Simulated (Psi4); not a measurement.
# wB97X-V/6-311+G(d,p) run of SO2F2 (SMILES O=S(=O)(F)F)

What is the vertical electron affinity of SO2F2 at wB97X-V/6-311+G**? 

The calculation is run with Psi4 1.11.

1 further run of the same task is left out (set aside as unsound or not needed). Runs told in other sessions of the task aren't counted.

**Experimental background.**

NIST CCCBDB quotes, for the gas: dipole moment 1.12 D.

The runs below are set against these values where they give the same quantity.

**1. The molecule**

SO2F2 has 5 atoms, charge 0, and is taken as a singlet. As SMILES, `O=S(=O)(F)F`. The coordinates come from a PBE0-D4/def2-TZVP relaxation.

Bond lengths: O1–S2 1.404 Å, S2–O3 1.404 Å, S2–F4 1.539 Å, S2–F5 1.539 Å. Angles: O1–S2–O3 124.9°, O1–S2–F4 108.1°, O1–S2–F5 108.1°, O3–S2–F4 108.1°, O3–S2–F5 108.1°, F4–S2–F5 95.6°.

**2. The energy at wB97X-V/6-311+G(d,p)**

Contents of f2o2s.json:

```json
{
  "schema_name": "qcschema_input",
  "schema_version": 1,
  "molecule": {
    "schema_name": "qcschema_molecule",
    "schema_version": 2,
    "symbols": ["O", "S", "O", "F", "F"],
    "geometry": [-0.73359168, -0.28553762, 2.68662363, 0.13398158, -0.18311446, 0.18122474, 2.13463463, -1.62932186, -0.79122833, -2.15598854, -0.50569071, -1.58245666, 0.620964, 2.60366465, -0.49397441],
    "molecular_charge": 0,
    "molecular_multiplicity": 1,
    "fix_symmetry": "c1",
    "fix_com": true,
    "fix_orientation": true
  },
  "driver": "energy",
  "model": {
    "method": "wb97x-v",
    "basis": "6-311+G**"
  },
  "keywords": {
    "puream": true,
    "e_convergence": 1e-09,
    "d_convergence": 1e-08,
    "scf_type": "pk",
    "dft_radial_points": 99,
    "dft_spherical_points": 590
  }
}
```

Command:

```console
$ psi4 --qcschema f2o2s.json -n 1 --memory 1600MB
```

stdout:

```text
[...]
  Running in c1 symmetry.
[...]
  Nuclear repulsion =  291.836081374620903
[...]
  Multiplicity = 1
[...]
  Nalpha       = 25
  Nbeta        = 25
[...]
    Number of basis functions: 118
[...]
   @RKS iter   1:  -747.85297897097712    7.87922e-01   8.23824e-03 DIIS/ADIIS
[...]
   @RKS iter  12:  -748.17687092451138   -5.00222e-12   2.92363e-09 DIIS
[...]
    Orbital Energies [Eh]
    ---------------------
    Doubly Occupied:
       1A    -89.202077     2A    -24.864156     3A    -24.864138
       4A    -19.286482     5A    -19.286461     6A     -8.358748
       7A     -6.315929     8A     -6.314695     9A     -6.310866
      10A     -1.520266    11A     -1.441303    12A     -1.314925
      13A     -1.247279    14A     -0.873494    15A     -0.788572
      16A     -0.720279    17A     -0.710210    18A     -0.656787
      19A     -0.652243    20A     -0.624315    21A     -0.602170
      22A     -0.560523    23A     -0.547916    24A     -0.503275
      25A     -0.487121
[...]
  @RKS Final Energy:  -748.17687092451138
   => Energetics <=
    Nuclear Repulsion Energy =            291.8360813746209033
    One-Electron Energy =               -1612.1028929694007275
    Two-Electron Energy =                 618.8706499319184786
    DFT Exchange-Correlation Energy =     -46.9849921751351332
    Empirical Dispersion Energy =           0.0000000000000000
    VV10 Nonlocal Energy =                  0.2042829134853121
    Total Energy =                       -748.1768709245113769
[...]
 Multipole Moments:
 ------------------------------------------------------------------------------------
     Multipole            Electronic (a.u.)      Nuclear  (a.u.)        Total (a.u.)
 ------------------------------------------------------------------------------------
 L = 1.  Multiply by 2.5417464519 to convert [e a0] to [Debye]
 Dipole X            :          0.2869895           -0.4631720           -0.1761824
 Dipole Y            :         -0.3923348            0.6330583            0.2407234
 Dipole Z            :          0.3866149           -0.6251214           -0.2385065
 Magnitude           :                                                    0.3819337
[...]
```

The result, in JSON:

```text
{
 "driver": "energy",
 "model": {
  "method": "wb97x-v",
  "basis": "6-311+G**"
 },
 "success": true,
 "return_result": -748.1768709245114,
 "properties": {
  "calcinfo_nbasis": 118,
  "calcinfo_nmo": 118,
  "calcinfo_nalpha": 25,
  "calcinfo_nbeta": 25,
  "calcinfo_natom": 5,
  "nuclear_repulsion_energy": 291.8360813746209,
  "return_energy": -748.1768709245114,
  "scf_one_electron_energy": -1612.1028929694007,
  "scf_two_electron_energy": 618.8706499319185,
  "scf_vv10_energy": 0.2042829134853121,
  "scf_xc_energy": -46.98499217513513,
  "scf_dipole_moment": [-0.17618243669190836, 0.24072342767933763, -0.23850652234127678],
  "scf_total_energy": -748.1768709245114,
  "scf_iterations": 12
 }
}
```

Wall time 2.4 min (1 thread of Intel Xeon Platinum 8259CL at 2.50GHz (Skylake/Cascade Lake), shared host); peak memory 0.89 GiB.

**3. The doublet anion**

Contents of calc.dat:

```
memory 1600 MB

molecule {
  -1 2
  O
  S 1 r2
  O 2 r3 1 a3
  F 2 r4 3 a4 1 d4
  F 2 r5 3 a5 4 d5

  r2 = 1.404085
  r3 = 1.404045
  a3 = 124.86098
  r4 = 1.539041
  a4 = 108.11909
  d4 = -128.79758
  r5 = 1.539095
  a5 = 108.11494
  d5 = -102.40338
  symmetry c1
  no_reorient
  no_com
}

set {
  basis                6-311+G**
  reference            uks
  puream               true
  e_convergence        1e-09
  d_convergence        1e-08
  scf_type             pk
  dft_radial_points    99
  dft_spherical_points 590
  maxiter              100
}

result = energy('wb97x-v')
print_variables()
```

Command:

```console
$ psi4 calc.dat calc.out -n 1
```

calc.out:

```text
[...]
  Running in c1 symmetry.
[...]
  Nuclear repulsion =  291.836095137060738
[...]
  Multiplicity = 2
[...]
  Nalpha       = 26
  Nbeta        = 25
[...]
    Number of basis functions: 118
[...]
   @UKS iter   1:  -747.76588116472965    8.75021e-01   8.58863e-03 ADIIS/DIIS
[...]
   @UKS iter  19:  -748.13691803954680   -2.50111e-12   5.85399e-09 DIIS
[...]
   @S^2 Observed:                7.511942720E-01
[...]
    Orbital Energies [Eh]
    ---------------------
    Alpha Occupied:
       1A    -88.986590     2A    -24.656586     3A    -24.656563
       4A    -19.082495     5A    -19.082478     6A     -8.144702
       7A     -6.101091     8A     -6.100302     9A     -6.096945
      10A     -1.315935    11A     -1.238733    12A     -1.114252
      13A     -1.047620    14A     -0.675774    15A     -0.588418
      16A     -0.522751    17A     -0.511092    18A     -0.458845
      19A     -0.451593    20A     -0.425475    21A     -0.409139
      22A     -0.366274    23A     -0.350838    24A     -0.305775
      25A     -0.290870    26A      0.040208
    Alpha Virtual:
[...]
  @UKS Final Energy:  -748.13691803954680
   => Energetics <=
    Nuclear Repulsion Energy =            291.8360951370607381
    One-Electron Energy =               -1622.2453216145577244
    Two-Electron Energy =                 629.1256856679535758
    DFT Exchange-Correlation Energy =     -47.0591020158402102
    Empirical Dispersion Energy =           0.0000000000000000
    VV10 Nonlocal Energy =                  0.2057247858368114
    Total Energy =                       -748.1369180395467993
  UHF NO Occupations:
  HONO-2 :   24  A 1.9998432
  HONO-1 :   25  A 1.9997547
[...]
 Multipole Moments:
 ------------------------------------------------------------------------------------
     Multipole            Electronic (a.u.)      Nuclear  (a.u.)        Total (a.u.)
 ------------------------------------------------------------------------------------
 L = 1.  Multiply by 2.5417464519 to convert [e a0] to [Debye]
 Dipole X            :         -0.0000599            0.0000261           -0.0000338
 Dipole Y            :          1.7016902           -1.4371781            0.2645120
 Dipole Z            :          0.8883448           -0.7503155            0.1380292
 Magnitude           :                                                    0.2983600
[...]
```

It took 4 min on 1 thread of Intel Xeon Platinum 8259CL at 2.50GHz (Skylake/Cascade Lake), shared host; peak memory 0.89 GiB.

**4. Results**

Level: wB97X-V/6-311+G**.

| quantity | value |
| --- | --- |
| singlet SO2F2: total energy | -748.17687 Eh |
| singlet SO2F2: dipole moment | 0.97 D |
| singlet SO2F2: HOMO energy | -13.26 eV |
| singlet SO2F2: LUMO energy | 1.11 eV |
| singlet SO2F2: HOMO–LUMO gap | 14.37 eV |
| doublet anion: total energy | -748.13692 Eh |
| doublet anion: HOMO energy (highest over α and β) | 1.09 eV |
| doublet anion: LUMO energy (lowest over α and β) | 5.52 eV |
| doublet anion: ⟨S²⟩ | 0.751 |
| vertical electron affinity (to the doublet anion) | -1.087 eV |

What this shows: The anion lies 1.09 eV (25 kcal/mol) above the neutral: the electron isn't bound at this level, and such a value depends on the basis. At wB97X-V/6-311+G**: The measured dipole moment is 1.12 D (NIST CCCBDB); the computed value is 0.15 D (13 %) too low. The HOMO (doublet anion) lies at positive energy, 1.09 eV, from the functional's self-interaction, a short basis or an electron that isn't bound; only total energies against the neutral tell.
